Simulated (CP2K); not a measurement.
**wB97X/cc-pVTZ run of SiS (SMILES [Si-]#[S+])**

What is the energy change on altering one bond length of SiS at wB97X/cc-pVTZ? 

Program for the calculation: CP2K 2026.2.

2 further runs of the same task are left out: 2 that didn't finish.

**The experiment to reproduce.**

NIST CCCBDB quotes, for the gas: dipole moment 1.73 D.

The results are compared with them further down.

### 1 The structure to begin with

SiS has 2 atoms, charge 0, and is taken as a singlet. As SMILES, `[Si-]#[S+]`. The bond length is the measured one.

Bond lengths: Si1–S2 1.929 Å.

### 2 A single-point energy at wB97X/cc-pVTZ

qs.inp reads:

```
&GLOBAL
  PROJECT qs
  RUN_TYPE ENERGY
  PRINT_LEVEL MEDIUM
&END GLOBAL

&FORCE_EVAL
  METHOD QUICKSTEP
  &DFT
    BASIS_SET_FILE_NAME ./cc_pvtz.basis
    POTENTIAL_FILE_NAME POTENTIAL
    CHARGE 0
    MULTIPLICITY 1
    &QS
      METHOD GAPW
      EPS_DEFAULT 1.0E-10
    &END QS
    &MGRID
      CUTOFF 280
      REL_CUTOFF 50
      NGRIDS 4
    &END MGRID
    &POISSON
      PERIODIC NONE
      POISSON_SOLVER MULTIPOLE
    &END POISSON
    &SCF
      SCF_GUESS ATOMIC
      EPS_SCF 1.0E-07
      MAX_SCF 150
      ADDED_MOS 3
      &DIAGONALIZATION
        ALGORITHM STANDARD
      &END DIAGONALIZATION
      &MIXING
        METHOD DIRECT_P_MIXING
        ALPHA 0.4
      &END MIXING
    &END SCF
    &XC
      &XC_FUNCTIONAL
        &HYB_GGA_XC_WB97X
        &END HYB_GGA_XC_WB97X
      &END XC_FUNCTIONAL
      &HF
        FRACTION 1.0
        &SCREENING
          EPS_SCHWARZ 1.0E-10
          SCREEN_ON_INITIAL_P F
        &END SCREENING
        &INTERACTION_POTENTIAL
          POTENTIAL_TYPE MIX_CL
          SCALE_COULOMB 0.157706
          SCALE_LONGRANGE 0.842294
          OMEGA 0.3
        &END INTERACTION_POTENTIAL
        &MEMORY
          MAX_MEMORY 1050
        &END MEMORY
      &END HF
    &END XC
    &PRINT
      &MOMENTS
        PERIODIC F
        REFERENCE COM
        MAX_MOMENT 1
      &END MOMENTS
      &MO ON
        ENERGIES T
        OCCUPATION_NUMBERS T
        NDIGITS 6
        &EACH
          QS_SCF 0
        &END EACH
        ADD_LAST NUMERIC
      &END MO
      &LOWDIN ON
      &END LOWDIN
      &HIRSHFELD OFF
      &END HIRSHFELD
    &END PRINT
  &END DFT
  &SUBSYS
    &CELL
      ABC [angstrom] 7 7 8.9
      PERIODIC NONE
    &END CELL
    &COORD
      SCALED T
      Si   0.50000000   0.50000000   0.39161118
      S    0.50000000   0.50000000   0.60838882
    &END COORD
    &KIND Si
      BASIS_SET cc-pVTZ
      POTENTIAL ALL
      LEBEDEV_GRID 194
      RADIAL_GRID 100
    &END KIND
    &KIND S
      BASIS_SET cc-pVTZ
      POTENTIAL ALL
      LEBEDEV_GRID 194
      RADIAL_GRID 100
    &END KIND
  &END SUBSYS
&END FORCE_EVAL
```

Run with:

```console
$ OMP_NUM_THREADS=1 cp2k.psmp -i qs.inp -o qs.out
```

Output:

```text
CP2K| version string:                                       CP2K version 2026.2
[...]
 GLOBAL| Method name                                                        CP2K
[...]
 GLOBAL| Run type                                                         ENERGY
[...]
 DFT| Spin restricted Kohn-Sham (RKS) calculation                            RKS
 DFT| Multiplicity                                                             1
[...]
 DFT| Charge                                                                   0
[...]
 FUNCTIONAL| HYB_GGA_XC_WB97X:
[...]
 QS| Method:                                                                GAPW
[...]
 QS| Density cutoff [a.u.]:                                                140.0
[...]
 QS| Relative density cutoff [a.u.]:                                        25.0
[...]
                             - Atoms:                                          2
[...]
                             - Spherical basis functions:                     68
[...]
 Number of electrons:                                                         30
[...]
     1 P_Mix/Diag. 0.40E+00   18.0     0.80931355      -687.7114926745 -6.88E+02
[...]
    17 DIIS/Diag.  0.12E-07    0.5     0.00000003      -687.7039812530 -1.14E-12
  *** SCF run converged in    17 steps ***
[...]
  Overlap energy of the core charge distribution:               0.00000012594341
  Self energy of the core charge distribution:               -297.60389937356763
  Core Hamiltonian energy:                                   -390.32891500558833
  Hartree energy:                                              45.03429254816401
  Exchange-correlation energy:                                 -4.57891825328068
  Hartree-Fock Exchange energy:                               -11.16442521860630
[...]
                     Mulliken Population Analysis
 #  Atom  Element  Kind  Atomic population                           Net charge
       1     Si       1         13.819230                              0.180770
       2     S        2         16.180770                             -0.180770
 # Total charge                             30.000000                 -0.000000
[...]
  Dipole moment [Debye]
    X=  0.3495209E-10 Y=  0.3496253E-10 Z= -0.1917989E+01  Total=      1.9179893
 ENERGY| Total FORCE_EVAL ( QS ) energy [hartree]           -687.703981253046322
[...]
```

Run time: 26 s. Hardware: 1 thread of Arm Neoverse V2, shared host; peak memory 0.36 GiB.

### 3 The distorted shape

qs.inp reads:

```
&FORCE_EVAL
    METHOD Quickstep
    &DFT
        BASIS_SET_FILE_NAME ./cc_pvtz.basis
        POTENTIAL_FILE_NAME POTENTIAL
        &QS
            METHOD GAPW
            EPS_DEFAULT 1.0E-10
        &END
        &MGRID
            CUTOFF 280
            REL_CUTOFF 50
            NGRIDS 4
        &END
        &POISSON
            PERIODIC NONE
            POISSON_SOLVER MULTIPOLE
        &END
        &SCF
            SCF_GUESS ATOMIC
            EPS_SCF 1.0E-07
            MAX_SCF 150
            ADDED_MOS 10
            &DIAGONALIZATION
                ALGORITHM STANDARD
            &END
            &MIXING
                METHOD DIRECT_P_MIXING
                ALPHA 0.4
            &END
        &END
        &XC
            &XC_FUNCTIONAL
                &HYB_GGA_XC_WB97X
                &END
            &END
            &HF
                FRACTION 1.0
                &SCREENING
                    EPS_SCHWARZ 1.0E-10
                &END
                &INTERACTION_POTENTIAL
                    POTENTIAL_TYPE MIX_CL
                    SCALE_COULOMB 0.157706
                    SCALE_LONGRANGE 0.842294
                    OMEGA 0.3
                &END
                &MEMORY
                    MAX_MEMORY 1050
                &END
            &END
        &END
        &PRINT
            &MOMENTS
                PERIODIC F
                REFERENCE COM
                MAX_MOMENT 1
            &END
            &MO ON
                ENERGIES T
                OCCUPATION_NUMBERS T
                NDIGITS 6
                &EACH
                    QS_SCF 0
                &END
                ADD_LAST NUMERIC
            &END
            &LOWDIN ON
            &END
            &HIRSHFELD OFF
            &END
        &END
    &END
    &SUBSYS
        &CELL
            ABC 7 7 10.5
            PERIODIC NONE
        &END
        &COORD
            Si     3.500000     3.500000     3.513600
            S      3.500000     3.500000     6.986400
        &END
        &KIND Si
            BASIS_SET cc-pVTZ
            POTENTIAL ALL
            LEBEDEV_GRID 194
            RADIAL_GRID 100
        &END
        &KIND S
            BASIS_SET cc-pVTZ
            POTENTIAL ALL
            LEBEDEV_GRID 194
            RADIAL_GRID 100
        &END
    &END
&END

&GLOBAL
    PROJECT qs
    RUN_TYPE ENERGY
    PRINT_LEVEL MEDIUM
&END
```

Run with:

```console
$ OMP_NUM_THREADS=1 cp2k.psmp -i qs.inp -o qs.out
```

Output:

```text
CP2K| version string:                                       CP2K version 2026.2
[...]
 GLOBAL| Method name                                                        CP2K
[...]
 GLOBAL| Run type                                                         ENERGY
[...]
 DFT| Spin restricted Kohn-Sham (RKS) calculation                            RKS
 DFT| Multiplicity                                                             1
[...]
 DFT| Charge                                                                   0
[...]
 FUNCTIONAL| HYB_GGA_XC_WB97X:
[...]
 QS| Method:                                                                GAPW
[...]
 QS| Density cutoff [a.u.]:                                                140.0
[...]
 QS| Relative density cutoff [a.u.]:                                        25.0
[...]
                             - Atoms:                                          2
[...]
                             - Spherical basis functions:                     68
[...]
 Number of electrons:                                                         30
[...]
     1 P_Mix/Diag. 0.40E+00   15.4     0.58394573      -687.0994618377 -6.87E+02
[...]
    56 DIIS/Diag.  0.39E-07    0.5     0.00000004      -687.4307669661 -2.27E-13
  *** SCF run converged in    56 steps ***
[...]
  Overlap energy of the core charge distribution:               0.00000000000000
  Self energy of the core charge distribution:               -297.60389937356763
  Core Hamiltonian energy:                                   -390.59801731604489
  Hartree energy:                                              45.46187182865946
  Exchange-correlation energy:                                 -4.44334547565313
  Hartree-Fock Exchange energy:                               -11.10479783200393
[...]
                     Mulliken Population Analysis
 #  Atom  Element  Kind  Atomic population                           Net charge
       1     Si       1         13.661720                              0.338280
       2     S        2         16.338280                             -0.338280
 # Total charge                             30.000000                 -0.000000
[...]
  Dipole moment [Debye]
    X=  0.1355920E-09 Y=  0.1355998E-09 Z= -0.6013590E+01  Total=      6.0135904
 ENERGY| Total FORCE_EVAL ( QS ) energy [hartree]           -687.430766966100919
[...]
```

Run time: 46 s. Hardware: 1 thread of Arm Neoverse V2, shared host; peak memory 0.4 GiB.

### 4 Outcome

At wB97X/cc-pVTZ:

```
                                                          quantity          value
                                         first shape: total energy  -687.70398 Eh
                                        first shape: dipole moment         1.92 D
                                          first shape: HOMO energy      -10.17 eV
                                          first shape: LUMO energy       -0.14 eV
                                        first shape: HOMO–LUMO gap       10.03 eV
                                     distorted shape: total energy  -687.43077 Eh
                                    distorted shape: dipole moment         6.01 D
                                      distorted shape: HOMO energy       -8.08 eV
                                      distorted shape: LUMO energy       -2.39 eV
                                    distorted shape: HOMO–LUMO gap        5.69 eV
energy change with the Si1–S2 bond stretched from 1.929 to 3.473 Å       7.435 eV
```

**Reading.** With the Si1–S2 bond stretched from 1.929 to 3.473 Å the energy rises by 7.43 eV (171 kcal/mol). The first shape isn't relaxed at this level, so the change isn't measured from a minimum. A restricted reference can't describe the breaking bond well at this length. Experiment gives 1.73 D for the dipole moment (NIST CCCBDB), so the computed value is 0.19 D (11 %) too high.
